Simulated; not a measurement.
**S2F (doublet): PBE, BLYP, r2SCAN, B97M-V, PBE0, B3LYP, wB97M-V, B2PLYP over vertical spin and charge gaps, def2-QZVPP**

Aim: run S2F (doublet) with these functionals over vertical spin and charge gaps, and hold them against the top wave-function level at the same points.

Computed with an electronic-structure code, Gaussian basis. Level: def2-QZVPP, all electrons in the functionals, frozen cores in the correlation of double hybrids and RPA.

The runs, in order: PBE, BLYP, r2SCAN, B97M-V, PBE0, B3LYP, wB97M-V, B2PLYP, at charge 0, doublet; charge 0, quartet; charge 1, singlet; charge 1, triplet.

2 further runs of the same task are left out: 2 set aside as unsound or not needed.

### 1 The system

The geometry is a PBE0/def2-TZVP stationary point (not a proven minimum).

3 atoms, charge 0, spin multiplicity 2.

Atoms are counted from 1 here; the program's logs count them from 0.

Bond lengths: F1–S2 1.625 Å, S2–S3 1.883 Å. Angles: F1–S2–S3 108.7°.

As a file:

```xyz
3
FS2
F     0.0000   -0.6020    1.5241
S     0.0000    0.5746    0.4026
S     0.0000   -0.2179   -1.3056
```

No dispersion term is added; B97M-V, wB97M-V hold VV10 nonlocal correlation. B3LYP takes the VWN-RPA correlation.

The geometry shown and the zero of energy belong to the point charge 0, doublet. The yardstick, UCCSD(T), and other wave-function levels (R restricted, U unrestricted, valence and pair active spaces) come from earlier runs.

### 2 PBE, charge 0, doublet

File in.yaml:

```yaml
crystal:
  periodic: [false, false, false]
  atoms:
    - {symbol: F, position_ang: [0.000000, -0.602011, 1.524080]}
    - {symbol: S, position_ang: [0.000000, 0.574572, 0.402582]}
    - {symbol: S, position_ang: [0.000000, -0.217883, -1.305595]}
basis:
  gaussian: {orbitals: "def2-QZVPP.json"}
magnetization: {spin_polarized: true, initial_magnetization: 1}
hamiltonian: {xc: {name: PBE}}
output: {orbitals: {seedname: orbitals}}
```

Run with:

```bash
$ dft run in.yaml --threads 1 --pin off --events-out ev --progress --plain --max-ram 2393MiB
```

The log of the run (excerpt; [...] marks lines left out):

```text
Functional definition: PBE
  name "PBE"
  cite "Perdew, Burke & Ernzerhof, Phys. Rev. Lett. 77, 3865 (1996) doi:10.1103/PhysRevLett.77.3865"
  parent pbe
[...]
835 factors; their error is unknown
[...]
mean field -24378.40196935 eV, -895.8897480994 hartree, gradient 2.3e-5 eV, S^2 0.753119; 0 other end points of the search recorded, 0 dependent functions left out
reference -24378.40199865 eV, -895.8897491760 hartree; 21, 20 occupied and 176, 177 virtual orbitals, 835 factors
Total energy: -24378.40199865 eV, -895.8897491760 hartree
```

Wall time 4 s (1 thread of Arm Neoverse V2, shared host).

From the report: ⟨S²⟩ of the determinant 0.753 (pure doublet: 0.75).

### 3 PBE, charge 0, quartet

in.yaml: that of step 2 with these lines changed.

```diff
@@ -8,3 +8,3 @@
   gaussian: {orbitals: "def2-QZVPP.json"}
-magnetization: {spin_polarized: true, initial_magnetization: 1}
+magnetization: {spin_polarized: true, initial_magnetization: 3}
 hamiltonian: {xc: {name: PBE}}
```

Launched as before.

The log of the run (excerpt; [...] marks lines left out):

```text
Functional definition: PBE
  name "PBE"
  cite "Perdew, Burke & Ernzerhof, Phys. Rev. Lett. 77, 3865 (1996) doi:10.1103/PhysRevLett.77.3865"
  parent pbe
[...]
835 factors; their error is unknown
[...]
mean field -24374.14070951 eV, -895.7331496884 hartree, gradient 5.4e-5 eV, S^2 3.755809; 8 other end points of the search recorded, 0 dependent functions left out
reference -24374.14074178 eV, -895.7331508744 hartree; 22, 19 occupied and 175, 178 virtual orbitals, 835 factors
Total energy: -24374.14074178 eV, -895.7331508744 hartree
```

It took 19 s on 1 thread of Arm Neoverse V2, shared host; peak memory 0.42 GiB.

From the report: ⟨S²⟩ of the determinant 3.756 (pure quartet: 3.75).

From charge 0, doublet: +411.1 kJ/mol.

### 4 PBE, charge 1, singlet

in.yaml: that of step 3 with these lines changed.

```diff
@@ -8,3 +8,4 @@
   gaussian: {orbitals: "def2-QZVPP.json"}
-magnetization: {spin_polarized: true, initial_magnetization: 3}
+total_charge: 1
+magnetization: {spin_polarized: true, initial_magnetization: 0}
 hamiltonian: {xc: {name: PBE}}
```

Same command.

The log of the run (excerpt; [...] marks lines left out):

```text
Functional definition: PBE
  name "PBE"
  cite "Perdew, Burke & Ernzerhof, Phys. Rev. Lett. 77, 3865 (1996) doi:10.1103/PhysRevLett.77.3865"
  parent pbe
[...]
835 factors; their error is unknown
[...]
mean field -24369.19565390 eV, -895.5514222468 hartree, gradient 1.6e-5 eV, S^2 0.000000; 4 other end points of the search recorded, 0 dependent functions left out
reference -24369.19568630 eV, -895.5514234375 hartree; 20, 20 occupied and 177, 177 virtual orbitals, 835 factors
Total energy: -24369.19568630 eV, -895.5514234375 hartree
```

Wall time 9.5 s (1 thread of Arm Neoverse V2, shared host); peak memory 0.37 GiB.

From the report: ⟨S²⟩ of the determinant 0.000 (pure singlet: 0.00).

From charge 0, doublet: +888.3 kJ/mol.

### 5 PBE, charge 1, triplet

in.yaml: that of step 4 with these lines changed.

```diff
@@ -9,3 +9,3 @@
 total_charge: 1
-magnetization: {spin_polarized: true, initial_magnetization: 0}
+magnetization: {spin_polarized: true, initial_magnetization: 2}
 hamiltonian: {xc: {name: PBE}}
```

The command is unchanged.

The log of the run (excerpt; [...] marks lines left out):

```text
Functional definition: PBE
  name "PBE"
  cite "Perdew, Burke & Ernzerhof, Phys. Rev. Lett. 77, 3865 (1996) doi:10.1103/PhysRevLett.77.3865"
  parent pbe
[...]
835 factors; their error is unknown
[...]
mean field -24367.61300750 eV, -895.4932610644 hartree, gradient 2.2e-5 eV, S^2 2.006365; 5 other end points of the search recorded, 0 dependent functions left out
reference -24367.61304094 eV, -895.4932622933 hartree; 21, 19 occupied and 176, 178 virtual orbitals, 835 factors
Total energy: -24367.61304094 eV, -895.4932622933 hartree
```

Run time: 13 s. Hardware: 1 thread of Arm Neoverse V2, shared host; peak memory 0.37 GiB.

From the report: ⟨S²⟩ of the determinant 2.006 (pure triplet: 2.00).

From charge 0, doublet: +1041.0 kJ/mol.

### 6 BLYP, charge 0, doublet

in.yaml: that of step 5 with these lines changed.

```diff
@@ -8,5 +8,3 @@
   gaussian: {orbitals: "def2-QZVPP.json"}
-total_charge: 1
-magnetization: {spin_polarized: true, initial_magnetization: 2}
-hamiltonian: {xc: {name: PBE}}
-output: {orbitals: {seedname: orbitals}}
+magnetization: {spin_polarized: true, initial_magnetization: 1}
+hamiltonian: {xc: {name: BLYP}}
```

Launched as before.

The log of the run (excerpt; [...] marks lines left out):

```text
Functional definition: BLYP
  name "BLYP"
  cite "Becke, Phys. Rev. A 38, 3098 (1988) doi:10.1103/PhysRevA.38.3098"
  cite "Lee, Yang & Parr, Phys. Rev. B 37, 785 (1988) doi:10.1103/PhysRevB.37.785"
[...]
835 factors; their error is unknown
[...]
mean field -24390.09088054 eV, -896.3193076626 hartree, gradient 4.8e-5 eV, S^2 0.752883; 0 other end points of the search recorded, 0 dependent functions left out
reference -24390.09112944 eV, -896.3193168093 hartree; 21, 20 occupied and 176, 177 virtual orbitals, 835 factors
Total energy: -24390.09112944 eV, -896.3193168093 hartree
```

Wall time 4 s (1 thread of Arm Neoverse V2, shared host).

From the report: ⟨S²⟩ of the determinant 0.753 (pure doublet: 0.75).

### 7 BLYP, charge 0, quartet

in.yaml: that of step 6 with these lines changed.

```diff
@@ -8,3 +8,3 @@
   gaussian: {orbitals: "def2-QZVPP.json"}
-magnetization: {spin_polarized: true, initial_magnetization: 1}
+magnetization: {spin_polarized: true, initial_magnetization: 3}
 hamiltonian: {xc: {name: BLYP}}
```

The command is unchanged.

The log of the run (excerpt; [...] marks lines left out):

```text
Functional definition: BLYP
  name "BLYP"
  cite "Becke, Phys. Rev. A 38, 3098 (1988) doi:10.1103/PhysRevA.38.3098"
  cite "Lee, Yang & Parr, Phys. Rev. B 37, 785 (1988) doi:10.1103/PhysRevB.37.785"
[...]
835 factors; their error is unknown
[...]
mean field -24385.78240843 eV, -896.1609742327 hartree, gradient 4.4e-5 eV, S^2 3.755311; 7 other end points of the search recorded, 0 dependent functions left out
reference -24385.78266985 eV, -896.1609838399 hartree; 22, 19 occupied and 175, 178 virtual orbitals, 835 factors
Total energy: -24385.78266985 eV, -896.1609838399 hartree
```

Wall time 19 s (1 thread of Arm Neoverse V2, shared host); peak memory 0.42 GiB.

From the report: ⟨S²⟩ of the determinant 3.755 (pure quartet: 3.75).

From charge 0, doublet: +415.7 kJ/mol.

### 8 BLYP, charge 1, singlet

in.yaml: that of step 7 with these lines changed.

```diff
@@ -8,3 +8,4 @@
   gaussian: {orbitals: "def2-QZVPP.json"}
-magnetization: {spin_polarized: true, initial_magnetization: 3}
+total_charge: 1
+magnetization: {spin_polarized: true, initial_magnetization: 0}
 hamiltonian: {xc: {name: BLYP}}
```

The command is unchanged.

The log of the run (excerpt; [...] marks lines left out):

```text
Functional definition: BLYP
  name "BLYP"
  cite "Becke, Phys. Rev. A 38, 3098 (1988) doi:10.1103/PhysRevA.38.3098"
  cite "Lee, Yang & Parr, Phys. Rev. B 37, 785 (1988) doi:10.1103/PhysRevB.37.785"
[...]
835 factors; their error is unknown
[...]
mean field -24381.03995029 eV, -895.9866921106 hartree, gradient 5.1e-5 eV, S^2 0.000000; 4 other end points of the search recorded, 0 dependent functions left out
reference -24381.04021656 eV, -895.9867018961 hartree; 20, 20 occupied and 177, 177 virtual orbitals, 835 factors
Total energy: -24381.04021656 eV, -895.9867018961 hartree
```

It took 11 s on 1 thread of Arm Neoverse V2, shared host; peak memory 0.36 GiB.

From the report: ⟨S²⟩ of the determinant 0.000 (pure singlet: 0.00).

From charge 0, doublet: +873.3 kJ/mol.

### 9 BLYP, charge 1, triplet

in.yaml: that of step 8 with these lines changed.

```diff
@@ -9,3 +9,3 @@
 total_charge: 1
-magnetization: {spin_polarized: true, initial_magnetization: 0}
+magnetization: {spin_polarized: true, initial_magnetization: 2}
 hamiltonian: {xc: {name: BLYP}}
```

Same command.

The log of the run (excerpt; [...] marks lines left out):

```text
Functional definition: BLYP
  name "BLYP"
  cite "Becke, Phys. Rev. A 38, 3098 (1988) doi:10.1103/PhysRevA.38.3098"
  cite "Lee, Yang & Parr, Phys. Rev. B 37, 785 (1988) doi:10.1103/PhysRevB.37.785"
[...]
835 factors; their error is unknown
[...]
mean field -24379.44198690 eV, -895.9279680393 hartree, gradient 1.1e-5 eV, S^2 2.005670; 5 other end points of the search recorded, 0 dependent functions left out
reference -24379.44225397 eV, -895.9279778538 hartree; 21, 19 occupied and 176, 178 virtual orbitals, 835 factors
Total energy: -24379.44225397 eV, -895.9279778538 hartree
```

Run time: 13 s. Hardware: 1 thread of Arm Neoverse V2, shared host; peak memory 0.37 GiB.

From the report: ⟨S²⟩ of the determinant 2.006 (pure triplet: 2.00).

From charge 0, doublet: +1027.5 kJ/mol.

### 10 r2SCAN, charge 0, doublet

in.yaml: that of step 9 with these lines changed.

```diff
@@ -8,4 +8,3 @@
   gaussian: {orbitals: "def2-QZVPP.json"}
-total_charge: 1
-magnetization: {spin_polarized: true, initial_magnetization: 2}
-hamiltonian: {xc: {name: BLYP}}
+magnetization: {spin_polarized: true, initial_magnetization: 1}
+hamiltonian: {xc: {name: r2SCAN}}
```

Same command.

The log of the run (excerpt; [...] marks lines left out):

```text
Functional definition: r2SCAN
  name "r2SCAN"
  cite "Furness, Kaplan, Ning, Perdew & Sun, J. Phys. Chem. Lett. 11, 8208 (2020) doi:10.1021/acs.jpclett.0c02405"
  cite "Furness, Kaplan, Ning, Perdew & Sun, J. Phys. Chem. Lett. 11, 9248 (2020) doi:10.1021/acs.jpclett.0c03077"
  parent r2scan
[...]
835 factors; their error is unknown
[...]
mean field -24387.33815892 eV, -896.2181470088 hartree, gradient 5.5e-5 eV, S^2 0.757220; 0 other end points of the search recorded, 0 dependent functions left out
reference -24387.33816997 eV, -896.2181474150 hartree; 21, 20 occupied and 176, 177 virtual orbitals, 835 factors
Total energy: -24387.33816997 eV, -896.2181474150 hartree
```

Wall time 9 s (1 thread of Arm Neoverse V2, shared host); peak memory 0.27 GiB.

From the report: ⟨S²⟩ of the determinant 0.757 (pure doublet: 0.75).

### 11 r2SCAN, charge 0, quartet

in.yaml: that of step 10 with these lines changed.

```diff
@@ -8,3 +8,3 @@
   gaussian: {orbitals: "def2-QZVPP.json"}
-magnetization: {spin_polarized: true, initial_magnetization: 1}
+magnetization: {spin_polarized: true, initial_magnetization: 3}
 hamiltonian: {xc: {name: r2SCAN}}
```

Launched as before.

The log of the run (excerpt; [...] marks lines left out):

```text
Functional definition: r2SCAN
  name "r2SCAN"
  cite "Furness, Kaplan, Ning, Perdew & Sun, J. Phys. Chem. Lett. 11, 8208 (2020) doi:10.1021/acs.jpclett.0c02405"
  cite "Furness, Kaplan, Ning, Perdew & Sun, J. Phys. Chem. Lett. 11, 9248 (2020) doi:10.1021/acs.jpclett.0c03077"
  parent r2scan
[...]
835 factors; their error is unknown
[...]
mean field -24383.16532589 eV, -896.0647982233 hartree, gradient 3.2e-5 eV, S^2 3.764370; 4 other end points of the search recorded, 0 dependent functions left out
reference -24383.16533755 eV, -896.0647986520 hartree; 22, 19 occupied and 175, 178 virtual orbitals, 835 factors
Total energy: -24383.16533755 eV, -896.0647986520 hartree
```

It took 25 s on 1 thread of Arm Neoverse V2, shared host; peak memory 0.41 GiB.

From the report: ⟨S²⟩ of the determinant 3.764 (pure quartet: 3.75).

From charge 0, doublet: +402.6 kJ/mol.

### 12 r2SCAN, charge 1, singlet

in.yaml: that of step 11 with these lines changed.

```diff
@@ -8,3 +8,4 @@
   gaussian: {orbitals: "def2-QZVPP.json"}
-magnetization: {spin_polarized: true, initial_magnetization: 3}
+total_charge: 1
+magnetization: {spin_polarized: true, initial_magnetization: 0}
 hamiltonian: {xc: {name: r2SCAN}}
```

Launched as before.

The log of the run (excerpt; [...] marks lines left out):

```text
Functional definition: r2SCAN
  name "r2SCAN"
  cite "Furness, Kaplan, Ning, Perdew & Sun, J. Phys. Chem. Lett. 11, 8208 (2020) doi:10.1021/acs.jpclett.0c02405"
  cite "Furness, Kaplan, Ning, Perdew & Sun, J. Phys. Chem. Lett. 11, 9248 (2020) doi:10.1021/acs.jpclett.0c03077"
  parent r2scan
[...]
835 factors; their error is unknown
[...]
mean field -24377.90469193 eV, -895.8714734913 hartree, gradient 4.9e-6 eV, S^2 0.000000; 2 other end points of the search recorded, 0 dependent functions left out
reference -24377.90470347 eV, -895.8714739152 hartree; 20, 20 occupied and 177, 177 virtual orbitals, 835 factors
Total energy: -24377.90470347 eV, -895.8714739152 hartree
```

It took 13 s on 1 thread of Arm Neoverse V2, shared host; peak memory 0.27 GiB.

From the report: ⟨S²⟩ of the determinant 0.000 (pure singlet: 0.00).

From charge 0, doublet: +910.2 kJ/mol.

### 13 r2SCAN, charge 1, triplet

in.yaml: that of step 12 with these lines changed.

```diff
@@ -9,3 +9,3 @@
 total_charge: 1
-magnetization: {spin_polarized: true, initial_magnetization: 0}
+magnetization: {spin_polarized: true, initial_magnetization: 2}
 hamiltonian: {xc: {name: r2SCAN}}
```

Launched as before.

The log of the run (excerpt; [...] marks lines left out):

```text
Functional definition: r2SCAN
  name "r2SCAN"
  cite "Furness, Kaplan, Ning, Perdew & Sun, J. Phys. Chem. Lett. 11, 8208 (2020) doi:10.1021/acs.jpclett.0c02405"
  cite "Furness, Kaplan, Ning, Perdew & Sun, J. Phys. Chem. Lett. 11, 9248 (2020) doi:10.1021/acs.jpclett.0c03077"
  parent r2scan
[...]
835 factors; their error is unknown
[...]
mean field -24376.54082088 eV, -895.8213521546 hartree, gradient 3.2e-5 eV, S^2 2.015659; 4 other end points of the search recorded, 0 dependent functions left out
reference -24376.54083270 eV, -895.8213525888 hartree; 21, 19 occupied and 176, 178 virtual orbitals, 835 factors
Total energy: -24376.54083270 eV, -895.8213525888 hartree
```

It took 24 s on 1 thread of Arm Neoverse V2, shared host; peak memory 0.41 GiB.

From the report: ⟨S²⟩ of the determinant 2.016 (pure triplet: 2.00).

From charge 0, doublet: +1041.8 kJ/mol.

(Continued in part 2 of 3.)
